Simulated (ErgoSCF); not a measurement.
# H2S (hydrogen sulfide): SVWN5/aug-cc-pVTZ, part 2 of 2

ErgoSCF 3.8. The steps go on from the part before.

## 3. The distorted shape, same level

ergo.in

```
set_nthreads(1)
XC.radint = 1e-11
XC.sparse_mode = 0
scf.max_number_of_iterations = 120
scf.use_diagonalization = 1
scf.output_mulliken_pop = 1
basis = "aug-cc-pVTZ"
tmpdir = "."
XC.angint = 41
molecule_inline
S  1.55360432 -0.28282586 0.82947261
H  0.80224921 2.13281104 0.67545993
H  -1.12136348 -1.35512260 -0.76779572
EOF
run "SVWN5"
```

The basis set aug-cc-pVTZ is read from a file made from the Basis Set Exchange's data (not shown).

The run is started by

```console
ergo < ergo.in
```

Log:

```text
INMA ERGO version 3.8
INMA  radint := 1e-11
INMA  sparse_mode := 0
INMA  max_number_of_iterations := 120
INMA  use_diagonalization := 1
INMA  output_mulliken_pop := 1
INMA  basis := aug-cc-pVTZ
INMA Basis really set to aug-cc-pVTZ
INMA  angint := 41
INMA S (charge=16.0) 1.553604 -0.282826 0.829473
INMA H (charge=1.0) 0.802249 2.132811 0.675460
INMA H (charge=1.0) -1.121363 -1.355123 -0.767796
INMA running SVWN5
INDF      This is a DFT calculation of type: SVWN5
INMA Running SVWN5
INSC SCF_general constructor, number of basis functions: 96
INSC Min internuclear distance:      2.53447 a.u.  =      1.34119 Angstrom
INSC Max internuclear distance:      4.23662 a.u.  =      2.24192 Angstrom
INSC Euclidean norm of overlap matrix =          7.24002064625  (acc 1.49e-08)
INSC Euclidean norm of invCholFactor after truncation =         64.85240088193
INSC Beginning of SCF cycle 1
INDF Grid for charge 16: 48 radial points, 20688 total, r=17.984212
INDF Grid for charge 1: 38 radial points, 8824 total, r=13.568937
INDF Generating Turbo grid Radint = 1e-11 AngInt: [ 6 41 ]
INDF Grid pruned from 38336 to 37997 grid points.
INDF Electrons:  17.9999197  -4e-06: xc energy -6.795931 (serial)
INSC nuclearEnergy, energy_2el, energy = 11.404936, 46.996361, -91.428758
INSC Energy   1 =        -91.42875785144
INSC maxabs FDS-SDF is     4.59
INDE E_HOMO =         -5.84101271331
INDE E_LUMO =         -3.62548271456
INSC Beginning of SCF cycle 2
INDF Electrons:  17.9999973  -2e-07: xc energy -29.874853 (serial)
INSC nuclearEnergy, energy_2el, energy = 11.404936, 222.857032, -381.058673
INSC Energy   2 =       -381.05867289126
INSC maxabs FDS-SDF is     0.95
INSC using DIIS to get combined Fock matrix, number of iters used for DIIS:  2
INDE E_HOMO =          0.02131067220
INDE E_LUMO =          0.02922594305
INSC Beginning of SCF cycle 3
INDF Electrons:  17.9936280 -0.0004: xc energy -22.829142 (serial)
INSC nuclearEnergy, energy_2el, energy = 11.404936, 129.367716, -392.004622
INSC Energy   3 =       -392.00462209549  ( diff    -10.945949204225599 )
INSC maxabs FDS-SDF is    0.965
INSC using DIIS to get combined Fock matrix, number of iters used for DIIS:  3
INDE E_HOMO =         -0.16572746807
INDE E_LUMO =         -0.07723495337
INSC Beginning of SCF cycle 4
INDF Electrons:  18.0000009   5e-08: xc energy -23.661633 (serial)
INSC nuclearEnergy, energy_2el, energy = 11.404936, 147.712070, -396.664971
INSC Energy   4 =       -396.66497060169  ( diff     -4.660348506198886 )
INSC maxabs FDS-SDF is    0.763
INSC using DIIS to get combined Fock matrix, number of iters used for DIIS:  4
INDE E_HOMO =         -0.04713567786
INDE E_LUMO =         -0.00999230268
INSC Beginning of SCF cycle 5
INDF Electrons:  18.0000010   5e-08: xc energy -23.702358 (serial)
INSC nuclearEnergy, energy_2el, energy = 11.404936, 147.802650, -396.783246
INSC Energy   5 =       -396.78324581980  ( diff     -0.118275218113865 )
INSC maxabs FDS-SDF is    0.572
INSC using DIIS to get combined Fock matrix, number of iters used for DIIS:  5
INDE E_HOMO =         -0.05055613119
INDE E_LUMO =         -0.01193623349
INSC Beginning of SCF cycle 6
INDF Electrons:  18.0000008   4e-08: xc energy -23.717013 (serial)
INSC nuclearEnergy, energy_2el, energy = 11.404936, 148.014019, -396.806735
INSC Energy   6 =       -396.80673538830  ( diff     -0.023489568500736 )
INSC maxabs FDS-SDF is     0.57
INSC using DIIS to get combined Fock matrix, number of iters used for DIIS:  6
INDE E_HOMO =         -0.07351502751
INDE E_LUMO =         -0.01937660002
INSC Beginning of SCF cycle 7
INDF Electrons:  18.0000012   6e-08: xc energy -23.831607 (serial)
INSC nuclearEnergy, energy_2el, energy = 11.404936, 149.819915, -397.073863
INSC Energy   7 =       -397.07386311677  ( diff     -0.267127728467074 )
INSC maxabs FDS-SDF is    0.509
INSC using DIIS to get combined Fock matrix, number of iters used for DIIS:  7
INDE E_HOMO =         -0.11714395509
INDE E_LUMO =         -0.03526087284
INSC Beginning of SCF cycle 8
INDF Electrons:  18.0000001   5e-09: xc energy -24.362655 (serial)
INSC nuclearEnergy, energy_2el, energy = 11.404936, 157.013933, -397.737762
INSC Energy   8 =       -397.73776233765  ( diff     -0.663899220878136 )
INSC maxabs FDS-SDF is    0.266
INSC using DIIS to get combined Fock matrix, number of iters used for DIIS:  8
INDE E_HOMO =         -0.11063974623
INDE E_LUMO =         -0.03770698045
INSC Beginning of SCF cycle 9
INDF Electrons:  17.9999998  -9e-09: xc energy -24.392882 (serial)
INSC nuclearEnergy, energy_2el, energy = 11.404936, 157.045449, -397.709113
INSC Energy   9 =       -397.70911292916  ( diff      0.028649408488150 )
INSC maxabs FDS-SDF is    0.272
INSC restarting DIIS because energy did not improve.
INSC mixing best Fock matrix so far with next one, stepLength =   0.400000
INDE E_HOMO =         -0.24247748481
INDE E_LUMO =         -0.09580874944
INSC Beginning of SCF cycle 10
INDF Electrons:  17.9999999  -4e-09: xc energy -24.863302 (serial)
INSC nuclearEnergy, energy_2el, energy = 11.404936, 164.597332, -397.970296
INSC Energy  10 =       -397.97029648170  ( diff     -0.232534144048998 )
INSC maxabs FDS-SDF is   0.0688
INSC mixing best Fock matrix so far with next one, stepLength =   0.400000
INSC increased steplength by factor 1.1, stepLength =   0.440000
INDE E_HOMO =         -0.23023878479
INDE E_LUMO =         -0.10276485124
INSC Beginning of SCF cycle 11
INDF Electrons:  17.9999999  -5e-09: xc energy -24.831517 (serial)
INSC nuclearEnergy, energy_2el, energy = 11.404936, 163.800072, -397.979238
INSC Energy  11 =       -397.97923792097  ( diff     -0.008941439273542 )
INSC maxabs FDS-SDF is   0.0144
INSC mixing best Fock matrix so far with next one, stepLength =   0.440000
INSC increased steplength by factor 1.1, stepLength =   0.484000
INDE E_HOMO =         -0.23482212813
INDE E_LUMO =         -0.10546656594
INSC Beginning of SCF cycle 12
INDF Electrons:  17.9999999  -5e-09: xc energy -24.859525 (serial)
INSC nuclearEnergy, energy_2el, energy = 11.404936, 164.167981, -397.979951
INSC Energy  12 =       -397.97995114282  ( diff     -0.000713221844535 )
INSC maxabs FDS-SDF is  0.00668
INSC mixing best Fock matrix so far with next one, stepLength =   0.484000
INSC increased steplength by factor 1.1, stepLength =   0.532400
INDE E_HOMO =         -0.23290768046
INDE E_LUMO =         -0.10577485790
INSC Beginning of SCF cycle 13
INDF Electrons:  17.9999999  -5e-09: xc energy -24.858631 (serial)
INSC nuclearEnergy, energy_2el, energy = 11.404936, 164.103101, -397.980053
INSC Energy  13 =       -397.98005286340  ( diff     -0.000101720587281 )
INSC maxabs FDS-SDF is  0.00223
INSC mixing best Fock matrix so far with next one, stepLength =   0.532400
INSC increased steplength by factor 1.1, stepLength =   0.585640
INDE E_HOMO =         -0.23333201464
INDE E_LUMO =         -0.10565106902
INSC Beginning of SCF cycle 14
INDF Electrons:  17.9999999  -5e-09: xc energy -24.863658 (serial)
INSC nuclearEnergy, energy_2el, energy = 11.404936, 164.175042, -397.980069
INSC Energy  14 =       -397.98006861362  ( diff     -0.000015750219291 )
INSC maxabs FDS-SDF is  0.00168
INSC using DIIS to get combined Fock matrix, number of iters used for DIIS:  1
INDE E_HOMO =         -0.23169606095
INDE E_LUMO =         -0.10518829520
INSC Beginning of SCF cycle 15
INDF Electrons:  17.9999999  -5e-09: xc energy -24.860320 (serial)
INSC nuclearEnergy, energy_2el, energy = 11.404936, 164.108178, -397.980052
INSC Energy  15 =       -397.98005211939  ( diff      0.000016494230238 )
INSC maxabs FDS-SDF is  0.00337
INSC restarting DIIS because energy did not improve.
INSC mixing best Fock matrix so far with next one, stepLength =   0.585640
INDE E_HOMO =         -0.23237373525
INDE E_LUMO =         -0.10538089292
INSC Beginning of SCF cycle 16
INDF Electrons:  17.9999999  -5e-09: xc energy -24.861702 (serial)
INSC nuclearEnergy, energy_2el, energy = 11.404936, 164.135898, -397.980071
INSC Energy  16 =       -397.98007129462  ( diff     -0.000002680993987 )
INSC maxabs FDS-SDF is  0.00127
INSC mixing best Fock matrix so far with next one, stepLength =   0.585640
INSC increased steplength by factor 1.1, stepLength =   0.644204
INDE E_HOMO =         -0.23275328123
INDE E_LUMO =         -0.10528478225
INSC Beginning of SCF cycle 17
INDF Electrons:  17.9999999  -5e-09: xc energy -24.863800 (serial)
INSC nuclearEnergy, energy_2el, energy = 11.404936, 164.172205, -397.980072
INSC Energy  17 =       -397.98007248821  ( diff     -0.000001193589810 )
INSC maxabs FDS-SDF is  0.00108
INSC mixing best Fock matrix so far with next one, stepLength =   0.644204
INSC increased steplength by factor 1.1, stepLength =   0.708624
INDE E_HOMO =         -0.23219273923
INDE E_LUMO =         -0.10518702702
INSC Beginning of SCF cycle 18
INDF Electrons:  17.9999999  -5e-09: xc energy -24.861978 (serial)
INSC nuclearEnergy, energy_2el, energy = 11.404936, 164.139851, -397.980072
INSC Energy  18 =       -397.98007243772  ( diff      0.000000050486904 )
INSC maxabs FDS-SDF is  0.00109
INSC restarting DIIS because energy did not improve.
INSC changing stepLength from   0.708624 to   0.354312
INSC mixing best Fock matrix so far with next one, stepLength =   0.354312
INDE E_HOMO =         -0.23244492943
INDE E_LUMO =         -0.10523118435
INSC Beginning of SCF cycle 19
INDF Electrons:  17.9999999  -5e-09: xc energy -24.862798 (serial)
INSC nuclearEnergy, energy_2el, energy = 11.404936, 164.154410, -397.980075
INSC Energy  19 =       -397.98007486280  ( diff     -0.000002374597727 )
INSC maxabs FDS-SDF is 0.000112
INSC mixing best Fock matrix so far with next one, stepLength =   0.354312
INSC increased steplength by factor 1.1, stepLength =   0.389743
INDE E_HOMO =         -0.23244703444
INDE E_LUMO =         -0.10520852423
INSC Beginning of SCF cycle 20
INDF Electrons:  17.9999999  -5e-09: xc energy -24.862912 (serial)
INSC nuclearEnergy, energy_2el, energy = 11.404936, 164.156393, -397.980075
INSC Energy  20 =       -397.98007489527  ( diff     -0.000000032466630 )
INSC maxabs FDS-SDF is 4.31e-05
INSC mixing best Fock matrix so far with next one, stepLength =   0.389743
INSC increased steplength by factor 1.1, stepLength =   0.428718
INDE E_HOMO =         -0.23242433944
INDE E_LUMO =         -0.10519039100
INSC Beginning of SCF cycle 21
INDF Electrons:  17.9999999  -5e-09: xc energy -24.862902 (serial)
INSC nuclearEnergy, energy_2el, energy = 11.404936, 164.156198, -397.980075
INSC Energy  21 =       -397.98007489780  ( diff     -0.000000002531465 )
INSC maxabs FDS-SDF is 2.32e-05
INSC mixing best Fock matrix so far with next one, stepLength =   0.428718
INSC increased steplength by factor 1.1, stepLength =   0.471590
INDE E_HOMO =         -0.23241199012
INDE E_LUMO =         -0.10517802225
INSC Beginning of SCF cycle 22
INDF Electrons:  17.9999999  -5e-09: xc energy -24.862907 (serial)
INSC nuclearEnergy, energy_2el, energy = 11.404936, 164.156273, -397.980075
INSC Energy  22 =       -397.98007489868  ( diff     -0.000000000882039 )
INSC maxabs FDS-SDF is 1.32e-05
INSC mixing best Fock matrix so far with next one, stepLength =   0.471590
INSC increased steplength by factor 1.1, stepLength =   0.518748
INDE E_HOMO =         -0.23240323176
INDE E_LUMO =         -0.10516991331
INSC Beginning of SCF cycle 23
INDF Electrons:  17.9999999  -5e-09: xc energy -24.862906 (serial)
INSC nuclearEnergy, energy_2el, energy = 11.404936, 164.156262, -397.980075
INSC Energy  23 =       -397.98007489898  ( diff     -0.000000000300076 )
INSC maxabs FDS-SDF is 6.51e-06
INSC using DIIS to get combined Fock matrix, number of iters used for DIIS:  1
INDE E_HOMO =         -0.23239383760
INDE E_LUMO =         -0.10516049375
INSC Beginning of SCF cycle 24
INDF Electrons:  17.9999999  -5e-09: xc energy -24.862908 (serial)
INSC nuclearEnergy, energy_2el, energy = 11.404936, 164.156293, -397.980075
INSC Energy  24 =       -397.98007489910  ( diff     -0.000000000112607 )
INSC maxabs FDS-SDF is 9.49e-07
INSC using DIIS to get combined Fock matrix, number of iters used for DIIS:  2
INDE E_HOMO =         -0.23239295302
INDE E_LUMO =         -0.10516005478
INSC Beginning of SCF cycle 25
INDF Electrons:  17.9999999  -5e-09: xc energy -24.862905 (serial)
INSC nuclearEnergy, energy_2el, energy = 11.404936, 164.156251, -397.980075
INSC Energy  25 =       -397.98007489909  ( diff      0.000000000006253 )
INSC maxabs FDS-SDF is 1.83e-06
INSC restarting DIIS because energy did not improve.
INSC mixing best Fock matrix so far with next one, stepLength =   0.518748
INDE E_HOMO =         -0.23239335118
INDE E_LUMO =         -0.10516025237
INSC Beginning of SCF cycle 26
INDF Electrons:  17.9999999  -5e-09: xc energy -24.862907 (serial)
INSC nuclearEnergy, energy_2el, energy = 11.404936, 164.156270, -397.980075
INSC Energy  26 =       -397.98007489910  ( diff     -0.000000000001137 )
INSC maxabs FDS-SDF is 5.89e-07
INSC mixing best Fock matrix so far with next one, stepLength =   0.518748
INSC increased steplength by factor 1.1, stepLength =   0.570623
INDE E_HOMO =         -0.23239348955
INDE E_LUMO =         -0.10516015736
INSC Beginning of SCF cycle 27
INDF Electrons:  17.9999999  -5e-09: xc energy -24.862907 (serial)
INSC nuclearEnergy, energy_2el, energy = 11.404936, 164.156284, -397.980075
INSC Energy  27 =       -397.98007489910  ( diff     -0.000000000001478 )
INSC maxabs FDS-SDF is 3.69e-07
INSC mixing best Fock matrix so far with next one, stepLength =   0.570623
INSC increased steplength by factor 1.1, stepLength =   0.627686
INDE E_HOMO =         -0.23239330112
INDE E_LUMO =         -0.10516008852
INSC Beginning of SCF cycle 28
INDF Electrons:  17.9999999  -5e-09: xc energy -24.862907 (serial)
INSC nuclearEnergy, energy_2el, energy = 11.404936, 164.156274, -397.980075
INSC Energy  28 =       -397.98007489910  ( diff      0.000000000001307 )
INSC maxabs FDS-SDF is 2.84e-07
INSC restarting DIIS because energy did not improve.
INSC changing stepLength from   0.627686 to   0.313843
INSC mixing best Fock matrix so far with next one, stepLength =   0.313843
INDE E_HOMO =         -0.23239338591
INDE E_LUMO =         -0.10516011950
INSC Beginning of SCF cycle 29
INDF Electrons:  17.9999999  -5e-09: xc energy -24.862907 (serial)
INSC nuclearEnergy, energy_2el, energy = 11.404936, 164.156279, -397.980075
INSC Energy  29 =       -397.98007489910  ( diff      0.000000000001251 )
INSC maxabs FDS-SDF is 2.85e-08
RESC CONVERGED after  29 iterations.
RESC FINAL ENERGY:       -397.98007489910
TISC Main SCF loop took    120.12 usr cpu s       0.13 sys cpu s     120.26 wall s
INSC SCF: dipole_moment_x [atomic units] =      -0.33899911
INSC SCF: dipole_moment_y [atomic units] =       0.17554154
INSC SCF: dipole_moment_z [atomic units] =      -0.16864775
INSC Sum of Mulliken charges (electrons):      18.0000000
INSC Mulliken charge of atom 0 =      -0.2701869
INSC Mulliken charge of atom 1 =       0.1342491
INSC Mulliken charge of atom 2 =       0.1359377
INSC Sum of Mulliken atomic charges:       0.0000000
```

It took 2 min on 1 thread of Arm Neoverse N1, shared host; peak memory 0.26 GiB.

## 4. Results

This closing draws on all 2 parts.

At SVWN5/aug-cc-pVTZ:

| quantity | value |
| --- | --- |
| first shape: total energy | -398.01777 Eh |
| first shape: dipole moment | 1.04 D |
| distorted shape: total energy | -397.98007 Eh |
| distorted shape: dipole moment | 1.06 D |
| energy change with the S1–H3 bond stretched from 1.341 to 1.744 Å | 1.026 eV |

With the S1–H3 bond stretched from 1.341 to 1.744 Å the energy rises by 1.03 eV (24 kcal/mol). The first shape isn't relaxed at this level, so the change isn't measured from a minimum. The measured dipole moment is 0.97 D (NIST CCCBDB); the computed value is 0.07 D (7 %) too high. Mulliken charges (distorted shape) run from -0.27 on S1 to +0.14 on H3; in a basis this large or diffuse they mean little.
